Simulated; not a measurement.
# BH₃Cl (doublet): PBE0, B3LYP, BHLYP over a scan of the distance Cl1–H2 along a hydrogen transfer, cc-pVDZ, part 2 of 3

Gaussian basis; cc-pVDZ, all electrons in the functionals. Earlier steps stand in the parts before.

## 10. PBE0, 1.932 Å

in.yaml

```yaml
crystal:
  periodic: [false, false, false]
  atoms:
    - {symbol: Cl, position_ang: [-0.867609, 0.000000, 0.000000]}
    - {symbol: H, position_ang: [1.064391, 0.000000, 0.000000]}
    - {symbol: B, position_ang: [2.234391, 0.000000, 0.000000]}
    - {symbol: H, position_ang: [2.743464, 0.000000, 1.077008]}
    - {symbol: H, position_ang: [2.743464, 0.000000, -1.077008]}
basis:
  gaussian: {orbitals: cc-pVDZ}
magnetization: {spin_polarized: true, initial_magnetization: 1}
hamiltonian: {xc: {name: PBE0}}
output: {orbitals: {seedname: orbitals}}
```

Run with:

```console
$ dft run in.yaml --threads 1 --pin off --events-out ev --progress --plain --max-ram 2393MiB
```

The log of the run, shortened:

```text
Functional definition: PBE0
  name "PBE0"
  cite "Adamo & Barone, J. Chem. Phys. 110, 6158 (1999) doi:10.1063/1.478522"
  cite "Perdew, Burke & Ernzerhof, Phys. Rev. Lett. 77, 3865 (1996) doi:10.1103/PhysRevLett.77.3865"
  parent pbe
[...]
453 factors; integrals over basis functions are off by at most 1.5e-3 eV
[...]
mean field -13239.70326814 eV, -486.5501209110 hartree, gradient 2.2e-5 eV, S^2 0.753579; 1 other end points of the search recorded, 0 dependent functions left out
reference -13239.70328894 eV, -486.5501216752 hartree; 13, 12 occupied and 34, 35 virtual orbitals, 453 factors
Total energy: -13239.70328894 eV, -486.5501216752 hartree
```

It took 1.4 s on 1 thread of Intel Xeon Platinum 8375C at 2.90GHz, shared host.

From the report: ⟨S²⟩ of the determinant 0.754 (pure doublet: 0.75).

From 1.279 Å: -0.128 eV.

The fields below are evaluated on a grid from the run's orbitals.

Frontier orbitals at PBE0/cc-pVDZ (alpha spin), with the share of their density that lies nearest to each atom:

```tsv
orbital	energy (eV)	lies on
HOMO-1	-9.02	Cl1 97 %
HOMO	-8.99	Cl1 54 %; H2 21 %; B3 13 %
LUMO	-2.62	B3 55 %; H2, H4, H5 about 15 % each
```

ELF in a plane through or near 5 of the atoms.

Ten even steps from ' ' (0.00) to '@' (1.00):
```
                                                        
                                                        
                                                        
                              ::****==..                
          ....::..          ==%%@@@@@@##::              
        ..--======::        **@@@@@@@@@@**              
      ..--**######==      ..**@@@@@@@@@@%%..            
      ::==##%%%%%%**....====**@@@@@@@@@@##..            
      ::++%%##**####::==@@%%****%%@@@@##==              
      --++**::%%--**--**@@@@--==  ++**--..              
      --++**::**::**--**@@@@--++..++**--..              
      ::++%%%%######::==@@@@**##@@@@@@##==              
      ::==##%%%%%%**....----**@@@@@@@@@@##..            
      ..--**##%%##==      ..**@@@@@@@@@@%%..            
        ..--======::        **@@@@@@@@@@**              
          ....::..          ==%%@@@@@@##::              
                              ::++++==..                
                                                        
                                                        
                                                        
```
The map spans 10.1 Å across and 7.4 Å up, centred on the molecule. Atoms in the plane (x, y in Å): Cl1 (-2.5, 0.0), H2 (-0.5, 0.0), B3 (0.7, 0.0), H4 (1.2, -1.1), H5 (1.2, 1.1).

On the surface of density 0.002 e/bohr³ the electrostatic potential runs from -0.72 V near Cl1 to 2.41 V near B3.

The spin density lies nearest to Cl1 74 %; H2 13 %; B3 9 %.

## 11. B3LYP, 1.189 Å

in.yaml

```yaml
crystal:
  periodic: [false, false, false]
  atoms:
    - {symbol: Cl, position_ang: [-0.852415, 0.000000, 0.000000]}
    - {symbol: H, position_ang: [0.336585, 0.000000, 0.000000]}
    - {symbol: B, position_ang: [2.249585, 0.000000, 0.000000]}
    - {symbol: H, position_ang: [2.758659, 0.000000, 1.077008]}
    - {symbol: H, position_ang: [2.758659, 0.000000, -1.077008]}
basis:
  gaussian: {orbitals: cc-pVDZ}
magnetization: {spin_polarized: true, initial_magnetization: 1}
hamiltonian: {xc: {name: B3LYP}}
```

The command is unchanged.

The log of the run, shortened:

```text
Functional definition: B3LYP
  name "B3LYP"
  cite "Stephens, Devlin, Chabalowski & Frisch, J. Phys. Chem. 98, 11623 (1994) doi:10.1021/j100096a001"
  cite "Becke, Phys. Rev. A 38, 3098 (1988) doi:10.1103/PhysRevA.38.3098"
  cite "Lee, Yang & Parr, Phys. Rev. B 37, 785 (1988) doi:10.1103/PhysRevB.37.785"
  cite "Vosko, Wilk & Nusair, Can. J. Phys. 58, 1200 (1980) doi:10.1139/p80-159"
[...]
457 factors; integrals over basis functions are off by at most 1.5e-3 eV
[...]
mean field -13245.13426215 eV, -486.7497062597 hartree, gradient 4.3e-5 eV, S^2 0.751767; 1 other end points of the search recorded, 0 dependent functions left out
reference -13245.13446723 eV, -486.7497137960 hartree; 13, 12 occupied and 34, 35 virtual orbitals, 457 factors
Total energy: -13245.13446723 eV, -486.7497137960 hartree
```

Wall time 1.3 s (1 thread of Intel Xeon Platinum 8375C at 2.90GHz, shared host).

From the report: ⟨S²⟩ of the determinant 0.752 (pure doublet: 0.75).

## 12. B3LYP, 1.279 Å

in.yaml

```yaml
crystal:
  periodic: [false, false, false]
  atoms:
    - {symbol: Cl, position_ang: [-0.854251, 0.000000, 0.000000]}
    - {symbol: H, position_ang: [0.424549, 0.000000, 0.000000]}
    - {symbol: B, position_ang: [2.247749, 0.000000, 0.000000]}
    - {symbol: H, position_ang: [2.756822, 0.000000, 1.077008]}
    - {symbol: H, position_ang: [2.756822, 0.000000, -1.077008]}
basis:
  gaussian: {orbitals: cc-pVDZ}
magnetization: {spin_polarized: true, initial_magnetization: 1}
hamiltonian: {xc: {name: B3LYP}}
```

Launched as before.

The log of the run, shortened:

```text
Functional definition: B3LYP
  name "B3LYP"
  cite "Stephens, Devlin, Chabalowski & Frisch, J. Phys. Chem. 98, 11623 (1994) doi:10.1021/j100096a001"
  cite "Becke, Phys. Rev. A 38, 3098 (1988) doi:10.1103/PhysRevA.38.3098"
  cite "Lee, Yang & Parr, Phys. Rev. B 37, 785 (1988) doi:10.1103/PhysRevB.37.785"
  cite "Vosko, Wilk & Nusair, Can. J. Phys. 58, 1200 (1980) doi:10.1139/p80-159"
[...]
459 factors; integrals over basis functions are off by at most 1.6e-3 eV
[...]
mean field -13245.46443254 eV, -486.7618397975 hartree, gradient 4.8e-5 eV, S^2 0.752244; 1 other end points of the search recorded, 0 dependent functions left out
reference -13245.46463712 eV, -486.7618473158 hartree; 13, 12 occupied and 34, 35 virtual orbitals, 459 factors
Total energy: -13245.46463712 eV, -486.7618473158 hartree
```

Wall time 1.2 s (1 thread of Intel Xeon Platinum 8375C at 2.90GHz, shared host).

From the report: ⟨S²⟩ of the determinant 0.752 (pure doublet: 0.75).

## 13. B3LYP, 1.372 Å

in.yaml

```yaml
crystal:
  periodic: [false, false, false]
  atoms:
    - {symbol: Cl, position_ang: [-0.856157, 0.000000, 0.000000]}
    - {symbol: H, position_ang: [0.515843, 0.000000, 0.000000]}
    - {symbol: B, position_ang: [2.245843, 0.000000, 0.000000]}
    - {symbol: H, position_ang: [2.754916, 0.000000, 1.077008]}
    - {symbol: H, position_ang: [2.754916, 0.000000, -1.077008]}
basis:
  gaussian: {orbitals: cc-pVDZ}
magnetization: {spin_polarized: true, initial_magnetization: 1}
hamiltonian: {xc: {name: B3LYP}}
```

Same command.

The log of the run, shortened:

```text
Functional definition: B3LYP
  name "B3LYP"
  cite "Stephens, Devlin, Chabalowski & Frisch, J. Phys. Chem. 98, 11623 (1994) doi:10.1021/j100096a001"
  cite "Becke, Phys. Rev. A 38, 3098 (1988) doi:10.1103/PhysRevA.38.3098"
  cite "Lee, Yang & Parr, Phys. Rev. B 37, 785 (1988) doi:10.1103/PhysRevB.37.785"
  cite "Vosko, Wilk & Nusair, Can. J. Phys. 58, 1200 (1980) doi:10.1139/p80-159"
[...]
456 factors; integrals over basis functions are off by at most 1.6e-3 eV
[...]
mean field -13245.58630852 eV, -486.7663186572 hartree, gradient 6.3e-5 eV, S^2 0.753137; 1 other end points of the search recorded, 0 dependent functions left out
reference -13245.58651246 eV, -486.7663261521 hartree; 13, 12 occupied and 34, 35 virtual orbitals, 456 factors
Total energy: -13245.58651246 eV, -486.7663261521 hartree
```

Wall time 1.2 s (1 thread of Intel Xeon Platinum 8375C at 2.90GHz, shared host).

From the report: ⟨S²⟩ of the determinant 0.753 (pure doublet: 0.75).

From 1.279 Å: -0.122 eV.

## 14. B3LYP, 1.465 Å

in.yaml

```yaml
crystal:
  periodic: [false, false, false]
  atoms:
    - {symbol: Cl, position_ang: [-0.858059, 0.000000, 0.000000]}
    - {symbol: H, position_ang: [0.606941, 0.000000, 0.000000]}
    - {symbol: B, position_ang: [2.243941, 0.000000, 0.000000]}
    - {symbol: H, position_ang: [2.753014, 0.000000, 1.077008]}
    - {symbol: H, position_ang: [2.753014, 0.000000, -1.077008]}
basis:
  gaussian: {orbitals: cc-pVDZ}
magnetization: {spin_polarized: true, initial_magnetization: 1}
hamiltonian: {xc: {name: B3LYP}}
```

The command is unchanged.

The log of the run, shortened:

```text
Functional definition: B3LYP
  name "B3LYP"
  cite "Stephens, Devlin, Chabalowski & Frisch, J. Phys. Chem. 98, 11623 (1994) doi:10.1021/j100096a001"
  cite "Becke, Phys. Rev. A 38, 3098 (1988) doi:10.1103/PhysRevA.38.3098"
  cite "Lee, Yang & Parr, Phys. Rev. B 37, 785 (1988) doi:10.1103/PhysRevB.37.785"
  cite "Vosko, Wilk & Nusair, Can. J. Phys. 58, 1200 (1980) doi:10.1139/p80-159"
[...]
456 factors; integrals over basis functions are off by at most 1.5e-3 eV
[...]
mean field -13245.62164941 eV, -486.7676174109 hartree, gradient 8.2e-5 eV, S^2 0.754296; 0 other end points of the search recorded, 0 dependent functions left out
reference -13245.62185270 eV, -486.7676248819 hartree; 13, 12 occupied and 34, 35 virtual orbitals, 456 factors
Total energy: -13245.62185270 eV, -486.7676248819 hartree
```

Run time: 1.4 s. Hardware: 1 thread of Intel Xeon Platinum 8375C at 2.90GHz, shared host.

From the report: ⟨S²⟩ of the determinant 0.754 (pure doublet: 0.75).

From 1.279 Å: -0.157 eV.

## 15. B3LYP, 1.559 Å

in.yaml

```yaml
crystal:
  periodic: [false, false, false]
  atoms:
    - {symbol: Cl, position_ang: [-0.859981, 0.000000, 0.000000]}
    - {symbol: H, position_ang: [0.699019, 0.000000, 0.000000]}
    - {symbol: B, position_ang: [2.242019, 0.000000, 0.000000]}
    - {symbol: H, position_ang: [2.751092, 0.000000, 1.077008]}
    - {symbol: H, position_ang: [2.751092, 0.000000, -1.077008]}
basis:
  gaussian: {orbitals: cc-pVDZ}
magnetization: {spin_polarized: true, initial_magnetization: 1}
hamiltonian: {xc: {name: B3LYP}}
```

The command is unchanged.

The log of the run, shortened:

```text
Functional definition: B3LYP
  name "B3LYP"
  cite "Stephens, Devlin, Chabalowski & Frisch, J. Phys. Chem. 98, 11623 (1994) doi:10.1021/j100096a001"
  cite "Becke, Phys. Rev. A 38, 3098 (1988) doi:10.1103/PhysRevA.38.3098"
  cite "Lee, Yang & Parr, Phys. Rev. B 37, 785 (1988) doi:10.1103/PhysRevB.37.785"
  cite "Vosko, Wilk & Nusair, Can. J. Phys. 58, 1200 (1980) doi:10.1139/p80-159"
[...]
456 factors; integrals over basis functions are off by at most 1.7e-3 eV
[...]
mean field -13245.65432350 eV, -486.7688181616 hartree, gradient 1.6e-5 eV, S^2 0.755102; 0 other end points of the search recorded, 0 dependent functions left out
reference -13245.65452625 eV, -486.7688256127 hartree; 13, 12 occupied and 34, 35 virtual orbitals, 456 factors
Total energy: -13245.65452625 eV, -486.7688256127 hartree
```

It took 1.4 s on 1 thread of Intel Xeon Platinum 8375C at 2.90GHz, shared host.

From the report: ⟨S²⟩ of the determinant 0.755 (pure doublet: 0.75).

From 1.279 Å: -0.190 eV.

## 16. B3LYP, 1.652 Å

in.yaml

```yaml
crystal:
  periodic: [false, false, false]
  atoms:
    - {symbol: Cl, position_ang: [-0.861883, 0.000000, 0.000000]}
    - {symbol: H, position_ang: [0.790117, 0.000000, 0.000000]}
    - {symbol: B, position_ang: [2.240117, 0.000000, 0.000000]}
    - {symbol: H, position_ang: [2.749190, 0.000000, 1.077008]}
    - {symbol: H, position_ang: [2.749190, 0.000000, -1.077008]}
basis:
  gaussian: {orbitals: cc-pVDZ}
magnetization: {spin_polarized: true, initial_magnetization: 1}
hamiltonian: {xc: {name: B3LYP}}
```

Launched as before.

The log of the run, shortened:

```text
Functional definition: B3LYP
  name "B3LYP"
  cite "Stephens, Devlin, Chabalowski & Frisch, J. Phys. Chem. 98, 11623 (1994) doi:10.1021/j100096a001"
  cite "Becke, Phys. Rev. A 38, 3098 (1988) doi:10.1103/PhysRevA.38.3098"
  cite "Lee, Yang & Parr, Phys. Rev. B 37, 785 (1988) doi:10.1103/PhysRevB.37.785"
  cite "Vosko, Wilk & Nusair, Can. J. Phys. 58, 1200 (1980) doi:10.1139/p80-159"
[...]
457 factors; integrals over basis functions are off by at most 1.1e-3 eV
[...]
mean field -13245.71443955 eV, -486.7710273859 hartree, gradient 1.7e-5 eV, S^2 0.754993; 0 other end points of the search recorded, 0 dependent functions left out
reference -13245.71464201 eV, -486.7710348261 hartree; 13, 12 occupied and 34, 35 virtual orbitals, 457 factors
Total energy: -13245.71464201 eV, -486.7710348261 hartree
```

It took 1.2 s on 1 thread of Intel Xeon Platinum 8375C at 2.90GHz, shared host.

From the report: ⟨S²⟩ of the determinant 0.755 (pure doublet: 0.75).

From 1.279 Å: -0.250 eV.

## 17. B3LYP, 1.745 Å

in.yaml

```yaml
crystal:
  periodic: [false, false, false]
  atoms:
    - {symbol: Cl, position_ang: [-0.863785, 0.000000, 0.000000]}
    - {symbol: H, position_ang: [0.881215, 0.000000, 0.000000]}
    - {symbol: B, position_ang: [2.238215, 0.000000, 0.000000]}
    - {symbol: H, position_ang: [2.747288, 0.000000, 1.077008]}
    - {symbol: H, position_ang: [2.747288, 0.000000, -1.077008]}
basis:
  gaussian: {orbitals: cc-pVDZ}
magnetization: {spin_polarized: true, initial_magnetization: 1}
hamiltonian: {xc: {name: B3LYP}}
```

Launched as before.

The log of the run, shortened:

```text
Functional definition: B3LYP
  name "B3LYP"
  cite "Stephens, Devlin, Chabalowski & Frisch, J. Phys. Chem. 98, 11623 (1994) doi:10.1021/j100096a001"
  cite "Becke, Phys. Rev. A 38, 3098 (1988) doi:10.1103/PhysRevA.38.3098"
  cite "Lee, Yang & Parr, Phys. Rev. B 37, 785 (1988) doi:10.1103/PhysRevB.37.785"
  cite "Vosko, Wilk & Nusair, Can. J. Phys. 58, 1200 (1980) doi:10.1139/p80-159"
[...]
457 factors; integrals over basis functions are off by at most 1.3e-3 eV
[...]
mean field -13245.78616218 eV, -486.7736631438 hartree, gradient 1.5e-5 eV, S^2 0.754239; 1 other end points of the search recorded, 0 dependent functions left out
reference -13245.78636469 eV, -486.7736705857 hartree; 13, 12 occupied and 34, 35 virtual orbitals, 457 factors
Total energy: -13245.78636469 eV, -486.7736705857 hartree
```

Run time: 1.3 s. Hardware: 1 thread of Intel Xeon Platinum 8375C at 2.90GHz, shared host.

From the report: ⟨S²⟩ of the determinant 0.754 (pure doublet: 0.75).

From 1.279 Å: -0.322 eV.

## 18. B3LYP, 1.839 Å

in.yaml

```yaml
crystal:
  periodic: [false, false, false]
  atoms:
    - {symbol: Cl, position_ang: [-0.865707, 0.000000, 0.000000]}
    - {symbol: H, position_ang: [0.973293, 0.000000, 0.000000]}
    - {symbol: B, position_ang: [2.236293, 0.000000, 0.000000]}
    - {symbol: H, position_ang: [2.745366, 0.000000, 1.077008]}
    - {symbol: H, position_ang: [2.745366, 0.000000, -1.077008]}
basis:
  gaussian: {orbitals: cc-pVDZ}
magnetization: {spin_polarized: true, initial_magnetization: 1}
hamiltonian: {xc: {name: B3LYP}}
```

Same command.

The log of the run, shortened:

```text
Functional definition: B3LYP
  name "B3LYP"
  cite "Stephens, Devlin, Chabalowski & Frisch, J. Phys. Chem. 98, 11623 (1994) doi:10.1021/j100096a001"
  cite "Becke, Phys. Rev. A 38, 3098 (1988) doi:10.1103/PhysRevA.38.3098"
  cite "Lee, Yang & Parr, Phys. Rev. B 37, 785 (1988) doi:10.1103/PhysRevB.37.785"
  cite "Vosko, Wilk & Nusair, Can. J. Phys. 58, 1200 (1980) doi:10.1139/p80-159"
[...]
455 factors; integrals over basis functions are off by at most 1.5e-3 eV
[...]
mean field -13245.81956505 eV, -486.7748906767 hartree, gradient 1.6e-5 eV, S^2 0.753411; 3 other end points of the search recorded, 0 dependent functions left out
reference -13245.81976795 eV, -486.7748981331 hartree; 13, 12 occupied and 34, 35 virtual orbitals, 455 factors
Total energy: -13245.81976795 eV, -486.7748981331 hartree
```

Run time: 1.6 s. Hardware: 1 thread of Intel Xeon Platinum 8375C at 2.90GHz, shared host.

From the report: ⟨S²⟩ of the determinant 0.753 (pure doublet: 0.75).

From 1.279 Å: -0.355 eV.

## 19. B3LYP, 1.932 Å

in.yaml

```yaml
crystal:
  periodic: [false, false, false]
  atoms:
    - {symbol: Cl, position_ang: [-0.867609, 0.000000, 0.000000]}
    - {symbol: H, position_ang: [1.064391, 0.000000, 0.000000]}
    - {symbol: B, position_ang: [2.234391, 0.000000, 0.000000]}
    - {symbol: H, position_ang: [2.743464, 0.000000, 1.077008]}
    - {symbol: H, position_ang: [2.743464, 0.000000, -1.077008]}
basis:
  gaussian: {orbitals: cc-pVDZ}
magnetization: {spin_polarized: true, initial_magnetization: 1}
hamiltonian: {xc: {name: B3LYP}}
```

Launched as before.

The log of the run, shortened:

```text
Functional definition: B3LYP
  name "B3LYP"
  cite "Stephens, Devlin, Chabalowski & Frisch, J. Phys. Chem. 98, 11623 (1994) doi:10.1021/j100096a001"
  cite "Becke, Phys. Rev. A 38, 3098 (1988) doi:10.1103/PhysRevA.38.3098"
  cite "Lee, Yang & Parr, Phys. Rev. B 37, 785 (1988) doi:10.1103/PhysRevB.37.785"
  cite "Vosko, Wilk & Nusair, Can. J. Phys. 58, 1200 (1980) doi:10.1139/p80-159"
[...]
453 factors; integrals over basis functions are off by at most 1.5e-3 eV
[...]
mean field -13245.73863505 eV, -486.7719165539 hartree, gradient 2.6e-5 eV, S^2 0.752806; 2 other end points of the search recorded, 0 dependent functions left out
reference -13245.73883857 eV, -486.7719240331 hartree; 13, 12 occupied and 34, 35 virtual orbitals, 453 factors
Total energy: -13245.73883857 eV, -486.7719240331 hartree
```

It took 1.3 s on 1 thread of Intel Xeon Platinum 8375C at 2.90GHz, shared host.

From the report: ⟨S²⟩ of the determinant 0.753 (pure doublet: 0.75).

From 1.279 Å: -0.274 eV.

## 20. BHLYP, 1.189 Å

in.yaml

```yaml
crystal:
  periodic: [false, false, false]
  atoms:
    - {symbol: Cl, position_ang: [-0.852415, 0.000000, 0.000000]}
    - {symbol: H, position_ang: [0.336585, 0.000000, 0.000000]}
    - {symbol: B, position_ang: [2.249585, 0.000000, 0.000000]}
    - {symbol: H, position_ang: [2.758659, 0.000000, 1.077008]}
    - {symbol: H, position_ang: [2.758659, 0.000000, -1.077008]}
basis:
  gaussian: {orbitals: cc-pVDZ}
magnetization: {spin_polarized: true, initial_magnetization: 1}
hamiltonian: {xc: {name: BHLYP}}
```

Same command.

The log of the run, shortened:

```text
Functional definition: BHLYP
  name "BHLYP"
  cite "Becke, J. Chem. Phys. 98, 1372 (1993) doi:10.1063/1.464304"
  cite "Becke, Phys. Rev. A 38, 3098 (1988) doi:10.1103/PhysRevA.38.3098"
  cite "Lee, Yang & Parr, Phys. Rev. B 37, 785 (1988) doi:10.1103/PhysRevB.37.785"
[...]
457 factors; integrals over basis functions are off by at most 1.5e-3 eV
[...]
mean field -13244.20199679 eV, -486.7154461397 hartree, gradient 8.1e-6 eV, S^2 0.752567; 1 other end points of the search recorded, 0 dependent functions left out
reference -13244.20213633 eV, -486.7154512673 hartree; 13, 12 occupied and 34, 35 virtual orbitals, 457 factors
Total energy: -13244.20213633 eV, -486.7154512673 hartree
```

Wall time 1.2 s (1 thread of Intel Xeon Platinum 8375C at 2.90GHz, shared host).

From the report: ⟨S²⟩ of the determinant 0.753 (pure doublet: 0.75).

## 21. BHLYP, 1.279 Å

in.yaml

```yaml
crystal:
  periodic: [false, false, false]
  atoms:
    - {symbol: Cl, position_ang: [-0.854251, 0.000000, 0.000000]}
    - {symbol: H, position_ang: [0.424549, 0.000000, 0.000000]}
    - {symbol: B, position_ang: [2.247749, 0.000000, 0.000000]}
    - {symbol: H, position_ang: [2.756822, 0.000000, 1.077008]}
    - {symbol: H, position_ang: [2.756822, 0.000000, -1.077008]}
basis:
  gaussian: {orbitals: cc-pVDZ}
magnetization: {spin_polarized: true, initial_magnetization: 1}
hamiltonian: {xc: {name: BHLYP}}
```

Launched as before.

The log of the run, shortened:

```text
Functional definition: BHLYP
  name "BHLYP"
  cite "Becke, J. Chem. Phys. 98, 1372 (1993) doi:10.1063/1.464304"
  cite "Becke, Phys. Rev. A 38, 3098 (1988) doi:10.1103/PhysRevA.38.3098"
  cite "Lee, Yang & Parr, Phys. Rev. B 37, 785 (1988) doi:10.1103/PhysRevB.37.785"
[...]
459 factors; integrals over basis functions are off by at most 1.6e-3 eV
[...]
mean field -13244.48739389 eV, -486.7259342895 hartree, gradient 9.4e-6 eV, S^2 0.753777; 1 other end points of the search recorded, 0 dependent functions left out
reference -13244.48753304 eV, -486.7259394030 hartree; 13, 12 occupied and 34, 35 virtual orbitals, 459 factors
Total energy: -13244.48753304 eV, -486.7259394030 hartree
```

It took 1.2 s on 1 thread of Intel Xeon Platinum 8375C at 2.90GHz, shared host.

From the report: ⟨S²⟩ of the determinant 0.754 (pure doublet: 0.75).

## 22. BHLYP, 1.372 Å

in.yaml

```yaml
crystal:
  periodic: [false, false, false]
  atoms:
    - {symbol: Cl, position_ang: [-0.856157, 0.000000, 0.000000]}
    - {symbol: H, position_ang: [0.515843, 0.000000, 0.000000]}
    - {symbol: B, position_ang: [2.245843, 0.000000, 0.000000]}
    - {symbol: H, position_ang: [2.754916, 0.000000, 1.077008]}
    - {symbol: H, position_ang: [2.754916, 0.000000, -1.077008]}
basis:
  gaussian: {orbitals: cc-pVDZ}
magnetization: {spin_polarized: true, initial_magnetization: 1}
hamiltonian: {xc: {name: BHLYP}}
```

The command is unchanged.

The log of the run, shortened:

```text
Functional definition: BHLYP
  name "BHLYP"
  cite "Becke, J. Chem. Phys. 98, 1372 (1993) doi:10.1063/1.464304"
  cite "Becke, Phys. Rev. A 38, 3098 (1988) doi:10.1103/PhysRevA.38.3098"
  cite "Lee, Yang & Parr, Phys. Rev. B 37, 785 (1988) doi:10.1103/PhysRevB.37.785"
[...]
456 factors; integrals over basis functions are off by at most 1.6e-3 eV
[...]
mean field -13244.56373935 eV, -486.7287399333 hartree, gradient 1.4e-5 eV, S^2 0.756146; 0 other end points of the search recorded, 0 dependent functions left out
reference -13244.56387800 eV, -486.7287450286 hartree; 13, 12 occupied and 34, 35 virtual orbitals, 456 factors
Total energy: -13244.56387800 eV, -486.7287450286 hartree
```

Run time: 1.1 s. Hardware: 1 thread of Intel Xeon Platinum 8375C at 2.90GHz, shared host.

From the report: ⟨S²⟩ of the determinant 0.756 (pure doublet: 0.75).

From 1.279 Å: -0.076 eV.

(Continued in part 3 of 3.)
